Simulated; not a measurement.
# Al2O (triplet): one geometry, many settings, part 2 of 2

Gaussian basis; the settings change from run to run.

**5. CCSD(T) on ROHF/cc-pVDZ**

Contents of in.yaml:

```yaml
crystal:
  periodic: [false, false, false]
  atoms:
    - {symbol: Al, position_ang: [0.000000, 0.000000, 1.699100]}
    - {symbol: O, position_ang: [0.000000, 0.000000, 0.000000]}
    - {symbol: Al, position_ang: [0.000000, 0.000000, -1.699100]}
basis:
  gaussian: {orbitals: cc-pVDZ}
magnetization: {spin_polarized: false, initial_magnetization: 2}
correlation: {method: ccsd_t, electrons: all}
output: {forces: true}
```

Started as:

```
dft run in.yaml --threads 1 --pin off --events-out ev --progress --plain --max-ram 2393MiB
```

What it wrote:

```text
Functional definition: HF
  name "HF"
  cite "Fock, Z. Phys. 61, 126 (1930) doi:10.1007/BF01340294"
  parent pbe
  exchange = exact_x
  correlation = 0
491 factors; integrals over basis functions are off by at most 5.1e-4 eV
mean field evaluation 1: about -15197.2944 eV, gradient 4.1e1 eV
mean field evaluation 2: about -15197.3000 eV, gradient 4.1e1 eV
mean field evaluation 4: about -15201.1408 eV, gradient 3.5e0 eV
mean field evaluation 8: about -15201.2152 eV, gradient 4.7e-2 eV
mean field evaluation 16: about -15201.2152 eV, gradient 8.9e-6 eV
mean field evaluation 32: about -15201.2152 eV, gradient 4.8e-2 eV
mean field evaluation 64: about -15199.3596 eV, gradient 1.2e-1 eV
mean field evaluation 96: about -15199.5598 eV, gradient 1.1e0 eV
mean field evaluation 128: about -15199.2900 eV, gradient 4.4e-1 eV
mean field evaluation 160: about -15199.2427 eV, gradient 4.1e-1 eV
mean field evaluation 192: about -15202.4868 eV, gradient 8.9e0 eV
mean field evaluation 224: about -15203.3732 eV, gradient 7.6e-4 eV
mean field evaluation 256: about -15199.6170 eV, gradient 3.4e-1 eV
mean field evaluation 288: about -15198.5847 eV, gradient 2.0e1 eV
mean field evaluation 320: about -15199.1557 eV, gradient 8.2e0 eV
mean field evaluation 352: about -15197.8533 eV, gradient 1.2e0 eV
mean field evaluation 384: about -15199.9666 eV, gradient 5.5e-2 eV
mean field evaluation 416: about -15199.5127 eV, gradient 1.0e-1 eV
mean field evaluation 448: about -15199.3578 eV, gradient 1.0e-2 eV
mean field evaluation 480: about -15199.1866 eV, gradient 2.9e0 eV
mean field evaluation 512: about -15197.8555 eV, gradient 5.8e-2 eV
mean field evaluation 544: about -15200.7029 eV, gradient 1.2e-2 eV
mean field evaluation 576: about -15200.2519 eV, gradient 3.9e-3 eV
mean field evaluation 608: about -15195.6794 eV, gradient 2.9e-4 eV
mean field evaluation 640: about -15194.6800 eV, gradient 2.2e-3 eV
mean field evaluation 672: about -15201.6064 eV, gradient 7.3e-4 eV
mean field evaluation 704: about -15200.7029 eV, gradient 6.4e-3 eV
mean field evaluation 736: about -15199.5105 eV, gradient 1.8e-2 eV
mean field evaluation 768: about -15199.2320 eV, gradient 4.0e-3 eV
mean field evaluation 800: about -15199.6442 eV, gradient 1.2e0 eV
mean field evaluation 832: about -15201.6005 eV, gradient 8.0e-1 eV
mean field evaluation 864: about -15201.2152 eV, gradient 1.8e-3 eV
mean field evaluation 896: about -15199.3579 eV, gradient 1.1e-3 eV
mean field evaluation 928: about -15200.2530 eV, gradient 1.5e-1 eV
mean field evaluation 960: about -15200.2519 eV, gradient 3.9e-2 eV
mean field evaluation 992: about -15199.6801 eV, gradient 1.8e-3 eV
mean field evaluation 1024: about -15199.2320 eV, gradient 8.8e-7 eV
mean field -15203.37317573 eV, -558.7136589917 hartree, gradient 1.1e-6 eV, S^2 2.000000; 19 other end points of the search recorded, 0 dependent functions left out
mean field evaluation 1056: about -15203.3505 eV, gradient 4.2e-1 eV
mean field evaluation 1088: about -15201.6801 eV, gradient 2.4e0 eV
determinant -15203.37317573 eV, -558.7136589917 hartree, with singles and doubles -15210.95572020 eV, -558.9923123611 hartree
determinant -15201.60643198 eV, -558.6487323563 hartree, with singles and doubles -15210.61978806 eV, -558.9799670829 hartree
determinant -15201.21522165 eV, -558.6343556418 hartree, with singles and doubles -15210.27087715 eV, -558.9671448432 hartree
determinant -15200.70289335 eV, -558.6155279240 hartree, with singles and doubles -15210.09206202 eV, -558.9605735085 hartree
determinant -15200.44977877 eV, -558.6062261350 hartree, with singles and doubles -15208.36104296 eV, -558.8969597314 hartree
determinant -15200.25190086 eV, -558.5989542558 hartree, with singles and doubles -15209.20133629 eV, -558.9278399418 hartree
determinant -15199.96658126 eV, -558.5884689541 hartree, with singles and doubles -15208.21551634 eV, -558.8916117267 hartree
determinant -15199.51053175 eV, -558.5717094437 hartree, with singles and doubles -15207.03142181 eV, -558.8480970555 hartree
determinant -15199.35785091 eV, -558.5660985261 hartree, with singles and doubles -15206.95105863 eV, -558.8451437631 hartree
determinant -15199.23201685 eV, -558.5614742096 hartree, with singles and doubles -15206.85309918 eV, -558.8415438195 hartree
determinant -15203.37317573 eV, -558.7136589917 hartree, with singles and doubles -15210.95880402 eV, -558.9924256897 hartree
determinant -15201.60643198 eV, -558.6487323563 hartree, with singles and doubles -15210.63190269 eV, -558.9804122874 hartree
reference -15203.37317573 eV, -558.7136589917 hartree; 18, 16 occupied and 32, 34 virtual orbitals, 491 factors
second order -7.16727249 eV of doubles, -0.01009946 eV of singles
cycle   1  -7.58563101 eV  change   -2.7e-6 eV  update   4.8e-6
cycle   2  -7.58563060 eV  change    4.2e-7 eV  update   3.3e-6
cycle   3  -7.58563257 eV  change   -2.0e-6 eV  update   2.1e-6
cycle   4  -7.58563201 eV  change    5.6e-7 eV  update   4.0e-7
perturbative correction -0.23196424 eV, -0.0085245285 hartree
the calculation of the forces begins
mean field evaluation 1120: about -15203.3732 eV, gradient 1.1e-6 eV
WARN: the results are in doubt because the forces break the atoms' symmetry
Total energy: -15211.19077198 eV, -559.0009503548 hartree
Atom 0 at     0.000000     0.000000     1.699100 Å, force     0.000000     0.000000     1.414041 eV/Å
Atom 1 at     0.000000     0.000000     0.000000 Å, force    -0.000000    -0.000000    -0.212603 eV/Å
Atom 2 at     0.000000     0.000000    -1.699100 Å, force     0.000000     0.000000    -1.201437 eV/Å
Dipole moment:    -0.000000    -0.000000     0.102420 e Å
In doubt: the forces break the atoms' symmetry
```

It took 74 s on 1 thread of Arm Neoverse V1, shared host; peak memory 0.32 GiB.

From the report: correlation -7.8176 eV; T1 0.017; largest double amplitude 0.10. Mind the lines of doubt at the end of the log.

**6. The runs in one table**

Where basis and cores are those of an earlier RCCSDT(Q)/cc-pVDZ run (-15210.9586 eV), and the state is the same kind, the miss against it is given. † marks a result that the program doubts.

```
                                      level         correlated  functions  energy (eV)  from RCCSDT(Q) (meV)  time
                       CCSD on ROHF/cc-pVDZ                all         50  -15210.9588                        38 s
CCSDT(Q)/B on ROHF/6-31G (relativity set) †  outside noble gas         35  -15229.4019                        22 s
        BCCD(T)/cc-pVDZ (on B3LYP orbitals)            valence         50  -15210.7745                 184.1  45 s
                  CCSD(T) on ROHF/cc-pVDZ †                all         50  -15211.1908                        74 s
```

**7. Summary of results**

This closing draws on all 2 parts.

| quantity | value |
| --- | --- |
| runs | 4 |
| quickest | CCSDT(Q)/B on ROHF/6-31G (relativity set) †, 22 s |
| slowest | CCSD(T) on ROHF/cc-pVDZ †, 74 s |

In words: Total energies in different bases, with other cores or another treatment of relativity can't be set against each other. CCSD(T) on ROHF/cc-pVDZ † took 3 times as long as CCSDT(Q)/B on ROHF/6-31G (relativity set) †; the jobs differ in more than the method. Cores frozen from Kohn-Sham orbitals shift the total energy.
